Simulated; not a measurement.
# BSiH5 (singlet): PBE0, B3LYP, wB97X-V over a scan of the distance B1–H4 along a hydrogen transfer, cc-pVDZ

How well do these functionals follow the top wave-function level for BSiH5 (singlet) over a scan of the distance B1–H4 along a hydrogen transfer?

Computed with an electronic-structure code, Gaussian basis. Level: cc-pVDZ, all electrons in the functionals.

The runs, in order: PBE0, B3LYP, wB97X-V, at 1.110 Å; 1.194 Å; 1.252 Å; 1.310 Å; 1.369 Å; 1.427 Å; 1.486 Å; 1.544 Å; 1.603 Å.

11 further runs of the same task are left out: 1 for a mislabelled method, 9 that didn't finish, 1 set aside as unsound or not needed.

### Step 1. The system

The geometry derives from fragments relaxed apart (PBE0/def2-TZVP) and kept rigid, so it is no stationary point. A hydrogen atom is moved between rigid fragments.

7 atoms, charge 0, spin multiplicity 1.

Atoms are counted from 1 here; the program's logs count them from 0.

Bond lengths: B1–H2 1.193 Å, B1–H3 1.193 Å, B1–H4 1.427 Å, H4–Si5 1.616 Å, Si5–H6 1.526 Å, Si5–H7 1.526 Å. Angles: H2–B1–H3 120.0°, H2–B1–H4 120.0°, H3–B1–H4 120.0°, B1–H4–Si5 180.0°, H4–Si5–H6 113.7°, H4–Si5–H7 113.7°, H6–Si5–H7 91.2°.

No dispersion term is added; wB97X-V holds VV10 nonlocal correlation. B3LYP takes the VWN-RPA correlation.

The geometry shown and the zero of energy belong to the point 1.427 Å. The yardstick, RCCSDT(Q), and other wave-function levels (R restricted, U unrestricted, valence and pair active spaces) come from earlier runs.

### Step 2. PBE0, 1.110 Å

Contents of in.yaml:

```yaml
crystal:
  periodic: [false, false, false]
  atoms:
    - {symbol: B, position_ang: [-2.110980, 0.040114, 0.000000]}
    - {symbol: H, position_ang: [-2.707713, 1.073685, 0.000000]}
    - {symbol: H, position_ang: [-2.707714, -0.993457, 0.000000]}
    - {symbol: H, position_ang: [-1.000980, 0.040114, 0.000000]}
    - {symbol: Si, position_ang: [0.932020, 0.040114, 0.000000]}
    - {symbol: H, position_ang: [1.544200, -0.834170, 1.090012]}
    - {symbol: H, position_ang: [1.544200, -0.834170, -1.090012]}
basis:
  gaussian: {orbitals: cc-pVDZ}
magnetization: {spin_polarized: true, initial_magnetization: 0}
hamiltonian: {xc: {name: PBE0}}
output: {forces: true, orbitals: {seedname: orbitals}}
```

Started as:

```sh
> dft run in.yaml --threads 1 --pin off --events-out ev --progress --plain --max-ram 2393MiB
```

The program printed, cut to the lines that bear on the results:

```text
Functional definition: PBE0
  name "PBE0"
  cite "Adamo & Barone, J. Chem. Phys. 110, 6158 (1999) doi:10.1063/1.478522"
  cite "Perdew, Burke & Ernzerhof, Phys. Rev. Lett. 77, 3865 (1996) doi:10.1103/PhysRevLett.77.3865"
  parent pbe
[...]
530 factors; integrals over basis functions are off by at most 1.1e-3 eV
[...]
mean field -8626.43489959 eV, -317.0156353523 hartree, gradient 1.9e-5 eV, S^2 0.000000; 1 other end points of the search recorded, 0 dependent functions left out
[...]
reference -8626.43492624 eV, -317.0156363316 hartree; 12, 12 occupied and 45, 45 virtual orbitals, 530 factors
Total energy: -8626.43492624 eV, -317.0156363316 hartree
Atom 0 at    -2.110980     0.040114     0.000000 Å, force    -3.716167    -0.481919     0.000000 eV/Å
Atom 1 at    -2.707713     1.073685     0.000000 Å, force     0.084338     0.285039     0.000000 eV/Å
Atom 2 at    -2.707714    -0.993457     0.000000 Å, force    -0.142210    -0.242517    -0.000000 eV/Å
Atom 3 at    -1.000980     0.040114     0.000000 Å, force     2.861975    -0.058071     0.000000 eV/Å
Atom 4 at     0.932020     0.040114     0.000000 Å, force     1.616131     1.435515     0.000000 eV/Å
Atom 5 at     1.544200    -0.834170     1.090012 Å, force    -0.352033    -0.469023     0.246004 eV/Å
Atom 6 at     1.544200    -0.834170    -1.090012 Å, force    -0.352033    -0.469023    -0.246004 eV/Å
Dipole moment:    -0.341720    -0.078369    -0.000000 e Å
```

Wall time 2.3 s (1 thread of Arm Neoverse V2, shared host).

From the report: ⟨S²⟩ of the determinant 0.000 (pure singlet: 0.00).

Orbitals, density, ELF and potential are computed afterwards from the orbital file.

Frontier orbitals at PBE0/cc-pVDZ (alpha spin), with the share of their density that lies nearest to each atom:

| orbital | energy (eV) | lies on |
| --- | --- | --- |
| HOMO | -5.93 | Si5 57 %; H4, H6, H7 about 13 % each |
| LUMO | -2.60 | B1 48 %; H4 22 %; H2, H3 about 14 % each |

ELF in a plane through or near 5 of the atoms.

Values, 10 rows by 14 columns:
```
0.00 0.00 0.00 0.00 0.00 0.01 0.00 0.00 0.00 0.00 0.00 0.00 0.00 0.00
0.00 0.00 0.00 0.08 0.55 0.73 0.48 0.02 0.00 0.00 0.00 0.00 0.00 0.00
0.00 0.00 0.02 0.58 0.98 1.00 0.97 0.18 0.01 0.53 0.91 0.48 0.00 0.00
0.00 0.00 0.01 0.27 0.71 0.90 0.95 0.07 0.13 0.97 1.00 0.99 0.19 0.00
0.00 0.00 0.01 0.12 0.28 0.75 0.71 0.80 0.82 0.91 1.00 0.98 0.19 0.00
0.00 0.01 0.07 0.36 0.41 0.08 0.31 0.98 0.71 0.54 0.65 0.16 0.02 0.00
0.00 0.01 0.06 0.18 0.30 0.09 0.03 0.36 0.68 1.00 0.99 0.55 0.01 0.00
0.00 0.00 0.01 0.05 0.06 0.02 0.00 0.03 0.74 1.00 1.00 0.66 0.00 0.00
0.00 0.00 0.00 0.00 0.00 0.00 0.00 0.00 0.09 0.62 0.44 0.03 0.00 0.00
0.00 0.00 0.00 0.00 0.00 0.00 0.00 0.00 0.00 0.00 0.00 0.00 0.00 0.00
```
The map spans 9.7 Å across and 7.5 Å up, centred on the molecule. Atoms in the plane (x, y in Å): B1 (1.5, 0.0), H2 (2.3, 0.9), H3 (1.9, -1.2), H4 (0.4, 0.2), Si5 (-1.5, 0.5).

On the surface of density 0.002 e/bohr³ the electrostatic potential runs from -1.03 V near Si5 to 2.47 V near B1.

### Step 3. PBE0, 1.194 Å

Contents of in.yaml:

```yaml
crystal:
  periodic: [false, false, false]
  atoms:
    - {symbol: B, position_ang: [-2.112895, 0.040114, 0.000000]}
    - {symbol: H, position_ang: [-2.709628, 1.073685, 0.000000]}
    - {symbol: H, position_ang: [-2.709629, -0.993457, 0.000000]}
    - {symbol: H, position_ang: [-0.919430, 0.040114, 0.000000]}
    - {symbol: Si, position_ang: [0.930105, 0.040114, 0.000000]}
    - {symbol: H, position_ang: [1.542285, -0.834170, 1.090012]}
    - {symbol: H, position_ang: [1.542285, -0.834170, -1.090012]}
basis:
  gaussian: {orbitals: cc-pVDZ}
magnetization: {spin_polarized: true, initial_magnetization: 0}
hamiltonian: {xc: {name: PBE0}}
output: {orbitals: {seedname: orbitals}}
```

The command is unchanged.

The program printed, cut to the lines that bear on the results:

```text
Functional definition: PBE0
  name "PBE0"
  cite "Adamo & Barone, J. Chem. Phys. 110, 6158 (1999) doi:10.1063/1.478522"
  cite "Perdew, Burke & Ernzerhof, Phys. Rev. Lett. 77, 3865 (1996) doi:10.1103/PhysRevLett.77.3865"
  parent pbe
[...]
530 factors; integrals over basis functions are off by at most 1.3e-3 eV
[...]
mean field -8626.56254307 eV, -317.0203261638 hartree, gradient 3.0e-6 eV, S^2 0.000000; 2 other end points of the search recorded, 0 dependent functions left out
reference -8626.56256961 eV, -317.0203271391 hartree; 12, 12 occupied and 45, 45 virtual orbitals, 530 factors
Total energy: -8626.56256961 eV, -317.0203271391 hartree
```

Run time: 2.4 s. Hardware: 1 thread of Arm Neoverse V2, shared host.

From the report: ⟨S²⟩ of the determinant 0.000 (pure singlet: 0.00).

### Step 4. PBE0, 1.252 Å

Contents of in.yaml:

```yaml
crystal:
  periodic: [false, false, false]
  atoms:
    - {symbol: B, position_ang: [-2.114238, 0.040114, 0.000000]}
    - {symbol: H, position_ang: [-2.710971, 1.073685, 0.000000]}
    - {symbol: H, position_ang: [-2.710971, -0.993457, 0.000000]}
    - {symbol: H, position_ang: [-0.862238, 0.040114, 0.000000]}
    - {symbol: Si, position_ang: [0.928762, 0.040114, 0.000000]}
    - {symbol: H, position_ang: [1.540942, -0.834170, 1.090012]}
    - {symbol: H, position_ang: [1.540942, -0.834170, -1.090012]}
basis:
  gaussian: {orbitals: cc-pVDZ}
magnetization: {spin_polarized: true, initial_magnetization: 0}
hamiltonian: {xc: {name: PBE0}}
output: {forces: true, orbitals: {seedname: orbitals}}
```

Launched as before.

The program printed, cut to the lines that bear on the results:

```text
Functional definition: PBE0
  name "PBE0"
  cite "Adamo & Barone, J. Chem. Phys. 110, 6158 (1999) doi:10.1063/1.478522"
  cite "Perdew, Burke & Ernzerhof, Phys. Rev. Lett. 77, 3865 (1996) doi:10.1103/PhysRevLett.77.3865"
  parent pbe
[...]
529 factors; integrals over basis functions are off by at most 1.2e-3 eV
[...]
Atom 3 at    -0.862238     0.040114     0.000000 Å, force    -0.852888    -0.020791     0.000000 eV/Å
Atom 4 at     0.928762     0.040114     0.000000 Å, force     2.008354     1.491927     0.000000 eV/Å
Atom 5 at     1.540942    -0.834170     1.090012 Å, force    -0.451868    -0.464385     0.260908 eV/Å
Atom 6 at     1.540942    -0.834170    -1.090012 Å, force    -0.451868    -0.464385    -0.260908 eV/Å
Dipole moment:    -0.451368    -0.075966     0.000000 e Å
```

Wall time 2.5 s (1 thread of Arm Neoverse V2, shared host).

From the report: ⟨S²⟩ of the determinant 0.000 (pure singlet: 0.00).

### Step 5. PBE0, 1.310 Å

Contents of in.yaml:

```yaml
crystal:
  periodic: [false, false, false]
  atoms:
    - {symbol: B, position_ang: [-2.115568, 0.040114, 0.000000]}
    - {symbol: H, position_ang: [-2.712302, 1.073685, 0.000000]}
    - {symbol: H, position_ang: [-2.712302, -0.993457, 0.000000]}
    - {symbol: H, position_ang: [-0.805568, 0.040114, 0.000000]}
    - {symbol: Si, position_ang: [0.927432, 0.040114, 0.000000]}
    - {symbol: H, position_ang: [1.539612, -0.834170, 1.090012]}
    - {symbol: H, position_ang: [1.539612, -0.834170, -1.090012]}
basis:
  gaussian: {orbitals: cc-pVDZ}
magnetization: {spin_polarized: true, initial_magnetization: 0}
hamiltonian: {xc: {name: PBE0}}
output: {forces: true, orbitals: {seedname: orbitals}}
```

Launched as before.

The program printed, cut to the lines that bear on the results:

```text
Functional definition: PBE0
  name "PBE0"
  cite "Adamo & Barone, J. Chem. Phys. 110, 6158 (1999) doi:10.1063/1.478522"
  cite "Perdew, Burke & Ernzerhof, Phys. Rev. Lett. 77, 3865 (1996) doi:10.1103/PhysRevLett.77.3865"
  parent pbe
[...]
529 factors; integrals over basis functions are off by at most 1.2e-3 eV
[...]
Atom 3 at    -0.805568     0.040114     0.000000 Å, force    -1.770389     0.020417     0.000000 eV/Å
Atom 4 at     0.927432     0.040114     0.000000 Å, force     2.220428     1.467518     0.000000 eV/Å
Atom 5 at     1.539612    -0.834170     1.090012 Å, force    -0.486250    -0.449040     0.265277 eV/Å
Atom 6 at     1.539612    -0.834170    -1.090012 Å, force    -0.486250    -0.449040    -0.265277 eV/Å
Dipole moment:    -0.492288    -0.071498    -0.000000 e Å
```

It took 2.4 s on 1 thread of Arm Neoverse V2, shared host.

From the report: ⟨S²⟩ of the determinant 0.000 (pure singlet: 0.00).

### Step 6. PBE0, 1.369 Å

Contents of in.yaml:

```yaml
crystal:
  periodic: [false, false, false]
  atoms:
    - {symbol: B, position_ang: [-2.116922, 0.040114, 0.000000]}
    - {symbol: H, position_ang: [-2.713655, 1.073685, 0.000000]}
    - {symbol: H, position_ang: [-2.713656, -0.993457, 0.000000]}
    - {symbol: H, position_ang: [-0.747922, 0.040114, 0.000000]}
    - {symbol: Si, position_ang: [0.926078, 0.040114, 0.000000]}
    - {symbol: H, position_ang: [1.538258, -0.834170, 1.090012]}
    - {symbol: H, position_ang: [1.538258, -0.834170, -1.090012]}
basis:
  gaussian: {orbitals: cc-pVDZ}
magnetization: {spin_polarized: true, initial_magnetization: 0}
hamiltonian: {xc: {name: PBE0}}
output: {orbitals: {seedname: orbitals}}
```

Launched as before.

The program printed, cut to the lines that bear on the results:

```text
Functional definition: PBE0
  name "PBE0"
  cite "Adamo & Barone, J. Chem. Phys. 110, 6158 (1999) doi:10.1063/1.478522"
  cite "Perdew, Burke & Ernzerhof, Phys. Rev. Lett. 77, 3865 (1996) doi:10.1103/PhysRevLett.77.3865"
  parent pbe
[...]
529 factors; integrals over basis functions are off by at most 1.2e-3 eV
[...]
mean field -8626.34256268 eV, -317.0122420334 hartree, gradient 7.7e-6 eV, S^2 0.000000; 2 other end points of the search recorded, 0 dependent functions left out
reference -8626.34258904 eV, -317.0122430021 hartree; 12, 12 occupied and 45, 45 virtual orbitals, 529 factors
Total energy: -8626.34258904 eV, -317.0122430021 hartree
```

Wall time 2.5 s (1 thread of Arm Neoverse V2, shared host).

From the report: ⟨S²⟩ of the determinant 0.000 (pure singlet: 0.00).

### Step 7. PBE0, 1.427 Å

Contents of in.yaml:

```yaml
crystal:
  periodic: [false, false, false]
  atoms:
    - {symbol: B, position_ang: [-2.118253, 0.040114, 0.000000]}
    - {symbol: H, position_ang: [-2.714986, 1.073685, 0.000000]}
    - {symbol: H, position_ang: [-2.714986, -0.993457, 0.000000]}
    - {symbol: H, position_ang: [-0.691253, 0.040114, 0.000000]}
    - {symbol: Si, position_ang: [0.924747, 0.040114, 0.000000]}
    - {symbol: H, position_ang: [1.536928, -0.834170, 1.090012]}
    - {symbol: H, position_ang: [1.536928, -0.834170, -1.090012]}
basis:
  gaussian: {orbitals: cc-pVDZ}
magnetization: {spin_polarized: true, initial_magnetization: 0}
hamiltonian: {xc: {name: PBE0}}
output: {orbitals: {seedname: orbitals}}
```

Same command.

The program printed, cut to the lines that bear on the results:

```text
Functional definition: PBE0
  name "PBE0"
  cite "Adamo & Barone, J. Chem. Phys. 110, 6158 (1999) doi:10.1063/1.478522"
  cite "Perdew, Burke & Ernzerhof, Phys. Rev. Lett. 77, 3865 (1996) doi:10.1103/PhysRevLett.77.3865"
  parent pbe
[...]
529 factors; integrals over basis functions are off by at most 1.2e-3 eV
[...]
mean field -8626.17909400 eV, -317.0062346702 hartree, gradient 3.0e-6 eV, S^2 0.000000; 2 other end points of the search recorded, 0 dependent functions left out
reference -8626.17912032 eV, -317.0062356374 hartree; 12, 12 occupied and 45, 45 virtual orbitals, 529 factors
Total energy: -8626.17912032 eV, -317.0062356374 hartree
```

Wall time 2.9 s (1 thread of Arm Neoverse V2, shared host).

From the report: ⟨S²⟩ of the determinant 0.000 (pure singlet: 0.00).

### Step 8. PBE0, 1.486 Å

Contents of in.yaml:

```yaml
crystal:
  periodic: [false, false, false]
  atoms:
    - {symbol: B, position_ang: [-2.119606, 0.040114, 0.000000]}
    - {symbol: H, position_ang: [-2.716339, 1.073685, 0.000000]}
    - {symbol: H, position_ang: [-2.716340, -0.993457, 0.000000]}
    - {symbol: H, position_ang: [-0.633606, 0.040114, 0.000000]}
    - {symbol: Si, position_ang: [0.923394, 0.040114, 0.000000]}
    - {symbol: H, position_ang: [1.535574, -0.834170, 1.090012]}
    - {symbol: H, position_ang: [1.535574, -0.834170, -1.090012]}
basis:
  gaussian: {orbitals: cc-pVDZ}
magnetization: {spin_polarized: true, initial_magnetization: 0}
hamiltonian: {xc: {name: PBE0}}
output: {forces: true, orbitals: {seedname: orbitals}}
```

Launched as before.

The program printed, cut to the lines that bear on the results:

```text
Functional definition: PBE0
  name "PBE0"
  cite "Adamo & Barone, J. Chem. Phys. 110, 6158 (1999) doi:10.1063/1.478522"
  cite "Perdew, Burke & Ernzerhof, Phys. Rev. Lett. 77, 3865 (1996) doi:10.1103/PhysRevLett.77.3865"
  parent pbe
[...]
529 factors; integrals over basis functions are off by at most 1.2e-3 eV
[...]
Atom 3 at    -0.633606     0.040114     0.000000 Å, force    -3.730499     0.267967     0.000000 eV/Å
Atom 4 at     0.923394     0.040114     0.000000 Å, force     3.333095     1.177914     0.000000 eV/Å
Atom 5 at     1.535574    -0.834170     1.090012 Å, force    -0.550003    -0.351011     0.271033 eV/Å
Atom 6 at     1.535574    -0.834170    -1.090012 Å, force    -0.550003    -0.351011    -0.271033 eV/Å
Dipole moment:    -0.584148    -0.042344     0.000000 e Å
```

Run time: 3.8 s. Hardware: 1 thread of Arm Neoverse V2, shared host.

From the report: ⟨S²⟩ of the determinant 0.000 (pure singlet: 0.00).

From 1.427 Å: +4.7 kcal/mol.

### Step 9. PBE0, 1.544 Å

Contents of in.yaml:

```yaml
crystal:
  periodic: [false, false, false]
  atoms:
    - {symbol: B, position_ang: [-2.120937, 0.040114, 0.000000]}
    - {symbol: H, position_ang: [-2.717670, 1.073685, 0.000000]}
    - {symbol: H, position_ang: [-2.717670, -0.993457, 0.000000]}
    - {symbol: H, position_ang: [-0.576937, 0.040114, 0.000000]}
    - {symbol: Si, position_ang: [0.922063, 0.040114, 0.000000]}
    - {symbol: H, position_ang: [1.534244, -0.834170, 1.090012]}
    - {symbol: H, position_ang: [1.534244, -0.834170, -1.090012]}
basis:
  gaussian: {orbitals: cc-pVDZ}
magnetization: {spin_polarized: true, initial_magnetization: 0}
hamiltonian: {xc: {name: PBE0}}
output: {forces: true, orbitals: {seedname: orbitals}}
```

Launched as before.

The program printed:

```text
Functional definition: PBE0
  name "PBE0"
  cite "Adamo & Barone, J. Chem. Phys. 110, 6158 (1999) doi:10.1063/1.478522"
  cite "Perdew, Burke & Ernzerhof, Phys. Rev. Lett. 77, 3865 (1996) doi:10.1103/PhysRevLett.77.3865"
  parent pbe
  parameter a = 0.25
  parameter kappa = 0.804
  parameter beta = 0.06672455060314922
  exchange = (1 - a)*pbe_x(kappa = kappa, mu = beta*pi^2/3) + a*exact_x
  correlation = pbe_c(beta = beta)
529 factors; integrals over basis functions are off by at most 1.3e-3 eV
mean field evaluation 1: about -8625.2662 eV, gradient 6.4e0 eV
mean field evaluation 2: about -8625.6172 eV, gradient 2.1e0 eV
mean field evaluation 4: about -8625.6535 eV, gradient 5.3e-1 eV
mean field evaluation 8: about -8625.7419 eV, gradient 3.5e-2 eV
mean field evaluation 16: about -8625.7419 eV, gradient 5.8e-5 eV
mean field evaluation 32: about -8625.7466 eV, gradient 2.0e-5 eV
mean field -8625.74655943 eV, -316.9903393181 hartree, gradient 1.2e-6 eV, S^2 0.119636; 4 other end points of the search recorded, 0 dependent functions left out
the calculation of the forces begins
reference -8625.74658588 eV, -316.9903402902 hartree; 12, 12 occupied and 45, 45 virtual orbitals, 529 factors
Total energy: -8625.74658588 eV, -316.9903402902 hartree
Atom 0 at    -2.120937     0.040114     0.000000 Å, force     0.872335    -0.881071    -0.000000 eV/Å
Atom 1 at    -2.717670     1.073685     0.000000 Å, force     0.410975     0.494830     0.000000 eV/Å
Atom 2 at    -2.717670    -0.993457     0.000000 Å, force     0.055455    -0.354466    -0.000000 eV/Å
Atom 3 at    -0.576937     0.040114     0.000000 Å, force    -4.178013     0.369200     0.000000 eV/Å
Atom 4 at     0.922063     0.040114     0.000000 Å, force     3.925000     0.861671     0.000000 eV/Å
Atom 5 at     1.534244    -0.834170     1.090012 Å, force    -0.542876    -0.245082     0.277615 eV/Å
Atom 6 at     1.534244    -0.834170    -1.090012 Å, force    -0.542876    -0.245082    -0.277615 eV/Å
Dipole moment:    -0.577665    -0.019709     0.000000 e Å
```

Wall time 6 s (1 thread of Arm Neoverse V2, shared host).

From the report: ⟨S²⟩ of the determinant 0.120 (pure singlet: 0.00).

From 1.427 Å: +10.0 kcal/mol.

### Step 10. PBE0, 1.603 Å

Contents of in.yaml:

```yaml
crystal:
  periodic: [false, false, false]
  atoms:
    - {symbol: B, position_ang: [-2.122290, 0.040114, 0.000000]}
    - {symbol: H, position_ang: [-2.719023, 1.073685, 0.000000]}
    - {symbol: H, position_ang: [-2.719024, -0.993457, 0.000000]}
    - {symbol: H, position_ang: [-0.519290, 0.040114, 0.000000]}
    - {symbol: Si, position_ang: [0.920710, 0.040114, 0.000000]}
    - {symbol: H, position_ang: [1.532890, -0.834170, 1.090012]}
    - {symbol: H, position_ang: [1.532890, -0.834170, -1.090012]}
basis:
  gaussian: {orbitals: cc-pVDZ}
magnetization: {spin_polarized: true, initial_magnetization: 0}
hamiltonian: {xc: {name: PBE0}}
output: {orbitals: {seedname: orbitals}}
```

The command is unchanged.

The program printed, cut to the lines that bear on the results:

```text
Functional definition: PBE0
  name "PBE0"
  cite "Adamo & Barone, J. Chem. Phys. 110, 6158 (1999) doi:10.1063/1.478522"
  cite "Perdew, Burke & Ernzerhof, Phys. Rev. Lett. 77, 3865 (1996) doi:10.1103/PhysRevLett.77.3865"
  parent pbe
[...]
529 factors; integrals over basis functions are off by at most 1.4e-3 eV
[...]
mean field -8625.48657206 eV, -316.9807849584 hartree, gradient 1.4e-5 eV, S^2 0.274379; 4 other end points of the search recorded, 0 dependent functions left out
reference -8625.48659869 eV, -316.9807859372 hartree; 12, 12 occupied and 45, 45 virtual orbitals, 529 factors
Total energy: -8625.48659869 eV, -316.9807859372 hartree
```

It took 4 s on 1 thread of Arm Neoverse V2, shared host.

From the report: ⟨S²⟩ of the determinant 0.274 (pure singlet: 0.00).

From 1.427 Å: +16.0 kcal/mol.

### Step 11. B3LYP, 1.110 Å

Contents of in.yaml:

```yaml
crystal:
  periodic: [false, false, false]
  atoms:
    - {symbol: B, position_ang: [-2.110980, 0.040114, 0.000000]}
    - {symbol: H, position_ang: [-2.707713, 1.073685, 0.000000]}
    - {symbol: H, position_ang: [-2.707714, -0.993457, 0.000000]}
    - {symbol: H, position_ang: [-1.000980, 0.040114, 0.000000]}
    - {symbol: Si, position_ang: [0.932020, 0.040114, 0.000000]}
    - {symbol: H, position_ang: [1.544200, -0.834170, 1.090012]}
    - {symbol: H, position_ang: [1.544200, -0.834170, -1.090012]}
basis:
  gaussian: {orbitals: cc-pVDZ}
magnetization: {spin_polarized: true, initial_magnetization: 0}
hamiltonian: {xc: {name: B3LYP}}
```

The command is unchanged.

The program printed, cut to the lines that bear on the results:

```text
Functional definition: B3LYP
  name "B3LYP"
  cite "Stephens, Devlin, Chabalowski & Frisch, J. Phys. Chem. 98, 11623 (1994) doi:10.1021/j100096a001"
  cite "Becke, Phys. Rev. A 38, 3098 (1988) doi:10.1103/PhysRevA.38.3098"
  cite "Lee, Yang & Parr, Phys. Rev. B 37, 785 (1988) doi:10.1103/PhysRevB.37.785"
  cite "Vosko, Wilk & Nusair, Can. J. Phys. 58, 1200 (1980) doi:10.1139/p80-159"
[...]
530 factors; integrals over basis functions are off by at most 1.1e-3 eV
[...]
mean field -8631.98913010 eV, -317.2197495590 hartree, gradient 6.5e-6 eV, S^2 0.000000; 1 other end points of the search recorded, 0 dependent functions left out
reference -8631.98937686 eV, -317.2197586270 hartree; 12, 12 occupied and 45, 45 virtual orbitals, 530 factors
Total energy: -8631.98937686 eV, -317.2197586270 hartree
```

It took 1.7 s on 1 thread of Arm Neoverse V2, shared host.

From the report: ⟨S²⟩ of the determinant 0.000 (pure singlet: 0.00).

(Part 1 of 3 ends here.)
